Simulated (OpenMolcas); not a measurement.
# H2O2 (hydrogen peroxide): a chain of runs

We compute the energy (HF/STO-3G), then the energy (CASSCF(2,2)/STO-3G), then the energy (CASPT2(2,2)/STO-3G), then a single-point energy (SC-NEVPT2(2,2)/STO-3G), then a single-point energy (MRCI(2,2)/STO-3G) of H2O2 (hydrogen peroxide). 

The results are computed with OpenMolcas 26.06.

1 further run of the same task is left out (for a known fault of the program).

**Experimental background.**

Hydrogen peroxide is a twisted chain in which a single O–O bond joins two hydroxyl groups turned out of a common plane. In the gas the O–O bond is 1.4518 ± 0.0006 Å long and the O–H bond 0.962 ± 0.001 Å, with an H–O–O angle of 100.0 ± 0.1° and a dihedral angle of 113.7 ± 0.2° [2]. These are equilibrium parameters, fitted to the rotational constants of HOOH, HOOD and DOOD after coupled-cluster corrections for vibration [2]. They can be compared directly with a computed minimum, though they are not wholly independent of theory.

The measured rotational constants describe the vibrating molecule. For the ground state of HOOH, A, B and C are 301730.35, 26168.41 and 25158.11 MHz, and for DOOD 165084.51, 23328.73 and 22018.50 MHz, all quoted from earlier work [2]. Vibrational averaging places them below the constants of the static equilibrium structure, so a calculation at the minimum should give larger ones.

The two hydroxyl groups can also tunnel through the trans barrier between mirror-image forms, which splits the ground state. In HOOD, studied by submillimetre and far-infrared spectroscopy in a flowing gas of mixed isotopologues at room temperature, the splitting is 173461.54 ± 0.02 MHz [2], or roughly 6 cm⁻¹. The fit includes interaction between the two sublevels and gives each its own constants: A, B and C are 212836.71, 24848.38 and 23397.99 MHz in the lower, and 212665.34, 24812.97 and 23447.92 MHz in the upper, with fit uncertainties below 0.1 MHz [2]. A static calculation has no such splitting; it appears only when the torsional motion is solved on the potential. It also depends strongly on isotope, and in HOOH is roughly twice as large.

The infrared bands belong to H₂O₂ in ices and are doubtful as frequencies of the free molecule. After electron-irradiated water ice had been warmed to 170 K and most of the water had sublimed, the residue showed the asymmetric bend at 1389 cm⁻¹, the symmetric bend at 1454 cm⁻¹ and their combination at 2848 cm⁻¹ [3]. In the crystalline water ice at 12 K the combination band lay at 2851 ± 2 cm⁻¹ and was about 45 cm⁻¹ wide [3]. Hydrogen bonding stiffens the bends, the asymmetric one most, and so puts them well above their gas-phase positions. H₂¹⁸O₂, formed at 10 K in an ice grown from acetylene, ¹⁸O₂ and hydrogen atoms, absorbed at 832 and 1384 cm⁻¹ in reflection–absorption spectra [1]; the lower band is probably the O–O stretch.

Sources

[1] "Formation of complex molecules in translucent clouds: Acetaldehyde, vinyl alcohol, ketene, and ethanol via nonenergetic processing of C2H2 ice" (2020, arXiv:2002.06971)
[2] "Accidental Interaction in the Torsional Spectrum of Singly Deuterated Hydrogen Peroxide HOOD" (2021, arXiv:2105.09186)
[3] "Formation of Hydrogen, Oxygen, and Hydrogen Peroxide in Electron Irradiated Crystalline Water Ice" (2005, arXiv:astro-ph/0511548)

This is context; the session makes no direct comparison.

## (1) Starting point

H2O2: 4 atoms, total charge 0, spin state singlet. SMILES: `OO`. Geometry: relaxed at PBE0-D4/def2-TZVP.

Bond lengths: O1–O2 1.426 Å, O1–H3 0.965 Å, O2–H4 0.965 Å. Angles: O1–O2–H4 101.1°, O2–O1–H3 101.1°.

## (2) A single-point energy at HF/STO-3G (run 1)

coord.xyz

```xyz
4

O     -0.486800    -0.581100     0.030600
O      0.048300     0.728400     0.206900
H      0.186400    -1.117000     0.467400
H      0.252100     0.969800    -0.704900
```

step1.inp

```
&GATEWAY
BASLIB=$CurrDir
COORD=coord.xyz
BASIS=STO-3G
GROUP=NoSym
&SEWARD
&SCF
PRORBITALS=1 1
```

The basis set STO-3G is read from a file made from the Basis Set Exchange's data (not shown).

Started as:

```console
$ export MOLCAS_MEM=1860
$ pymolcas step1.inp > step1.log
```

The log of the run:

```text
--- Start Module: gateway ---
[...]
--- Stop Module: gateway /rc=_RC_ALL_IS_WELL_ ---
--- Start Module: seward ---
[...]
      Basis functions           12
--- Stop Module: seward /rc=_RC_ALL_IS_WELL_ ---
--- Start Module: scf ---
[...]
       Convergence after   9 Iterations
[...]
::    Total SCF energy                               -148.7605406603
[...]
      Total spin, S                                     0.0000000000
[...]
      Total electronic charge=   18.000000
      Total            charge=   -0.000000
[...]
      Dipole Moment (debye):
      Origin of the operator (angstrom)=   -0.1933    0.0649    0.1047
                   X=  1.3202E+00               Y= -4.4327E-01               Z= -7.1499E-01           Total=  1.5654E+00
      Quadrupole Moment (debye*angstrom):
[...]
--- Stop Module: scf /rc=_RC_ALL_IS_WELL_ ---
[...]
```

Run time: 1.3 s. Hardware: 1 thread of Arm Neoverse V2, shared host; peak memory 0.37 GiB.

## (3) A single-point energy at CASSCF(2,2)/STO-3G (run 2)

coord.xyz is that of step 2.

step2.input

```
>>> EXPORT MOLCAS_PRINT=2

&GATEWAY
  BasLib = $CurrDir
  Coord = coord.xyz
  Basis = STO-3G
  Group = NoSym

&SEWARD

&RASSCF
  FileOrb = $CurrDir/step1.ScfOrb
  Spin = 1
  Nactel = 2 0 0
  Inactive = 8
  Ras2 = 2
  OrbListing = Nothing
  OrbAppear = Compact
```

The basis set STO-3G is read from a file made from the Basis Set Exchange's data (not shown).

Started as:

```console
$ export MOLCAS_MEM=1860
$ pymolcas step2.input > step2.log
```

The log of the run:

```text
--- Start Module: gateway ---
[...]
--- Stop Module: gateway /rc=_RC_ALL_IS_WELL_ ---
--- Start Module: seward ---
[...]
      Basis functions           12
--- Stop Module: seward /rc=_RC_ALL_IS_WELL_ ---
--- Start Module: rasscf ---
[...]
      Number of active orbitals                  2
[...]
      Spin quantum number                      0.0
[...]
      Active orbitals                            2
[...]
      Number of CSFs                             3
[...]
      Number of root(s) required                 1
[...]
      Convergence after 39 iterations
[...]
      printout of CI-coefficients larger than  0.05 for root  1
      energy=    -148.802911
      conf/sym  11     Coeff  Weight
             1  20   0.98310 0.96649
             3  02  -0.18306 0.03351
      Natural orbitals and occupation numbers for root  1
      sym 1:   1.932978   0.067022
      ************************************************************************************************************************
      *                                                    Final results                                                     *
[...]
::    RASSCF root number  1 Total energy:   -148.80291056
[...]
      Total electronic charge=   18.000000
      Total            charge=   -0.000000
[...]
      Dipole Moment (debye):
      Origin of the operator (angstrom)=   -0.1933    0.0649    0.1047
                   X=  1.3128E+00               Y= -4.4081E-01               Z= -7.1098E-01           Total=  1.5567E+00
      Quadrupole Moment (debye*angstrom):
[...]
--- Stop Module: rasscf /rc=_RC_ALL_IS_WELL_ ---
[...]
```

Wall time 1.8 s (1 thread of Arm Neoverse V2, shared host); peak memory 0.37 GiB.

## (4) A single-point energy at CASPT2(2,2)/STO-3G (run 3)

coord.xyz is that of step 3.

step3.input

```
>>> EXPORT MOLCAS_PRINT=2

&GATEWAY
 BasLib = $CurrDir
 Coord = coord.xyz
 Basis = STO-3G
 Group = NoSym

&SEWARD

&RASSCF
 FileOrb = $CurrDir/step2.RasOrb
 Spin = 1
 Nactel = 2 0 0
 Inactive = 8
 Ras2 = 2
 OrbListing = Nothing
 OrbAppear = Compact

&CASPT2
 Imaginary = 0.1
 Frozen = 2
```

The basis set STO-3G is read from a file made from the Basis Set Exchange's data (not shown).

Started as:

```console
$ export MOLCAS_MEM=1860
$ pymolcas step3.input > step3.log
```

The log of the run:

```text
--- Start Module: gateway ---
[...]
--- Stop Module: gateway /rc=_RC_ALL_IS_WELL_ ---
[...]
      Basis functions           12
[...]
--- Start Module: rasscf ---
[...]
      Number of active orbitals                  2
[...]
      Spin quantum number                      0.0
[...]
      Active orbitals                            2
[...]
      Number of CSFs                             3
[...]
      Number of root(s) required                 1
[...]
      Convergence after  4 iterations
[...]
      printout of CI-coefficients larger than  0.05 for root  1
      energy=    -148.802911
      conf/sym  11     Coeff  Weight
             1  20   0.98310 0.96649
             3  02  -0.18306 0.03351
      Natural orbitals and occupation numbers for root  1
      sym 1:   1.932978   0.067022
      ************************************************************************************************************************
      *                                                    Final results                                                     *
[...]
::    RASSCF root number  1 Total energy:   -148.80291056
[...]
      Total electronic charge=   18.000000
      Total            charge=   -0.000000
[...]
      Dipole Moment (debye):
      Origin of the operator (angstrom)=   -0.1933    0.0649    0.1047
                   X=  1.3128E+00               Y= -4.4080E-01               Z= -7.1100E-01           Total=  1.5567E+00
      Quadrupole Moment (debye*angstrom):
[...]
--- Stop Module: rasscf /rc=_RC_ALL_IS_WELL_ ---
--- Start Module: caspt2 ---
[...]
      E2 (Variational):          -0.0443459386
      Total energy:            -148.8472564987
[...]
      Reference weight:           0.98319
[...]
::    CASPT2 Root  1     Total energy:   -148.84725650
[...]
--- Stop Module: caspt2 /rc=_RC_ALL_IS_WELL_ ---
[...]
```

Run time: 1.4 s. Hardware: 1 thread of Arm Neoverse V2, shared host; peak memory 0.37 GiB.

## (5) A single-point energy at SC-NEVPT2(2,2)/STO-3G (run 4)

coord.xyz is that of step 4.

step4.input

```
&gateway
baslib=$CurrDir
coord=coord.xyz
basis=STO-3G
group=NoSym
&seward
&rasscf
fileorb=$CurrDir/step2.RasOrb
spin=1
nactel=2 0 0
inactive=8
ras2=2
orblisting=Nothing
orbappear=Compact
&caspt2
sc-nevpt2
frozen=2
```

The basis set STO-3G is read from a file made from the Basis Set Exchange's data (not shown).

Started as:

```console
$ export MOLCAS_MEM=1860
$ pymolcas step4.input > step4.log
```

The log of the run:

```text
--- Start Module: gateway ---
[...]
--- Stop Module: gateway /rc=_RC_ALL_IS_WELL_ ---
[...]
      Basis functions           12
[...]
--- Start Module: rasscf ---
[...]
      Number of active orbitals                  2
[...]
      Spin quantum number                      0.0
[...]
      Active orbitals                            2
[...]
      Number of CSFs                             3
[...]
      Number of root(s) required                 1
[...]
      Convergence after  4 iterations
[...]
      printout of CI-coefficients larger than  0.05 for root  1
      energy=    -148.802911
      conf/sym  11     Coeff  Weight
             1  20   0.98310 0.96649
             3  02  -0.18306 0.03351
      Natural orbitals and occupation numbers for root  1
      sym 1:   1.932978   0.067022
      ************************************************************************************************************************
      *                                                    Final results                                                     *
[...]
::    RASSCF root number  1 Total energy:   -148.80291056
[...]
      Total electronic charge=   18.000000
      Total            charge=   -0.000000
[...]
      Dipole Moment (debye):
      Origin of the operator (angstrom)=   -0.1933    0.0649    0.1047
                   X=  1.3128E+00               Y= -4.4080E-01               Z= -7.1100E-01           Total=  1.5567E+00
      Quadrupole Moment (debye*angstrom):
[...]
--- Stop Module: rasscf /rc=_RC_ALL_IS_WELL_ ---
--- Start Module: caspt2 ---
[...]
      E2 (Variational):          -0.0449545281
[...]
      E2 (Variational):          -0.0449147616
      Total energy:            -148.8478253218
[...]
      Reference weight:           0.98263
[...]
::    SC-NEVPT2 Root  1     Total energy:   -148.84782532
[...]
--- Stop Module: caspt2 /rc=_RC_ALL_IS_WELL_ ---
[...]
```

Run time: 1.4 s. Hardware: 1 thread of Arm Neoverse V2, shared host; peak memory 0.37 GiB.

## (6) A single-point energy at MRCI(2,2)/STO-3G (run 5)

coord.xyz is that of step 5.

step5.input

```
&GATEWAY
 BasLib=$CurrDir
 Coord=coord.xyz
 Basis=STO-3G
 Group=NoSym

&SEWARD

&RASSCF
 FileOrb=$CurrDir/step2.RasOrb
 Spin=1
 Nactel=2 0 0
 Inactive=8
 Ras2=2
 OrbListing=Nothing
 OrbAppear=Compact

&MOTRA
 LumOrb
 Frozen=2

&GUGA
 Electrons=14
 Spin=1
 Inactive=6
 Active=2
 CIAll=1

&MRCI
 SDCI
```

The basis set STO-3G is read from a file made from the Basis Set Exchange's data (not shown).

Started as:

```console
$ export MOLCAS_MEM=1860
$ pymolcas step5.input > step5.log
```

The log of the run:

```text
--- Start Module: gateway ---
[...]
--- Stop Module: gateway /rc=_RC_ALL_IS_WELL_ ---
[...]
      Basis functions           12
[...]
      Number of active orbitals                  2
[...]
      Spin quantum number                      0.0
[...]
      Active orbitals                            2
[...]
      Number of CSFs                             3
[...]
      Number of root(s) required                 1
[...]
      Convergence after  4 iterations
[...]
      printout of CI-coefficients larger than  0.05 for root  1
      energy=    -148.802911
      conf/sym  11     Coeff  Weight
             1  20   0.98310 0.96649
             3  02  -0.18306 0.03351
      Natural orbitals and occupation numbers for root  1
      sym 1:   1.932978   0.067022
      ************************************************************************************************************************
      *                                                    Final results                                                     *
[...]
::    RASSCF root number  1 Total energy:   -148.80291056
[...]
      Dipole Moment (debye):
      Origin of the operator (angstrom)=   -0.1933    0.0649    0.1047
                   X=  1.3128E+00               Y= -4.4080E-01               Z= -7.1100E-01           Total=  1.5567E+00
      Quadrupole Moment (debye*angstrom):
[...]
--- Start Module: guga ---
[...]
--- Stop Module: guga /rc=_RC_ALL_IS_WELL_ ---
[...]
       (But an ACPF correction will be computed)
       USE THE DEFAULT ACPF G-VALUE GFAC=  0.14285714285714285
[...]
                      CI ENERGY:  -148.86428203
[...]
                ACPF CORRECTION:    -0.00180260
[...]
      Total electronic charge=   18.000000
      Total            charge=   -0.000000
[...]
     ACPF CORRECTION:     -0.00180260
[...]
  CI State   1     Total energy:   -148.86428203     QDav:     -0.00211338     QACPF:     -0.00180260
[...]
```

Wall time 1.4 s (1 thread of Arm Neoverse V2, shared host); peak memory 0.37 GiB.

## (7) Outcome

| quantity | value |
| --- | --- |
| run 1, HF/STO-3G: total energy | -148.76054 Eh |
| run 1, HF/STO-3G: dipole moment | 1.57 D |
| run 1, HF/STO-3G: HOMO energy | -9.92 eV |
| run 1, HF/STO-3G: LUMO energy | 13.16 eV |
| run 1, HF/STO-3G: HOMO–LUMO gap | 23.08 eV |
| run 2, CASSCF(2,2)/STO-3G: total energy | -148.80291 Eh |
| run 2, CASSCF(2,2)/STO-3G: dipole moment (CASSCF density) | 1.56 D |
| run 3, CASPT2(2,2)/STO-3G: total energy | -148.84726 Eh |
| run 3, CASPT2(2,2)/STO-3G: dipole moment (CASSCF density) | 1.56 D |
| run 4, SC-NEVPT2(2,2)/STO-3G: total energy | -148.84783 Eh |
| run 4, SC-NEVPT2(2,2)/STO-3G: dipole moment (CASSCF density) | 1.56 D |
| run 5, MRCI(2,2)/STO-3G: total energy | -148.86428 Eh |
| run 5, MRCI(2,2)/STO-3G: dipole moment (CASSCF density) | 1.56 D |

**Reading.** Mulliken charges (run 2, CASSCF(2,2)/STO-3G) run from -0.20 on O1 to +0.20 on H3; they depend strongly on the basis. Mulliken charges (run 3, CASPT2(2,2)/STO-3G) of the CASSCF density run from -0.20 on O1 to +0.20 on H3. Mulliken charges (run 5, MRCI(2,2)/STO-3G) of the CASSCF density run from -0.20 on O1 to +0.20 on H3; they depend strongly on the basis.
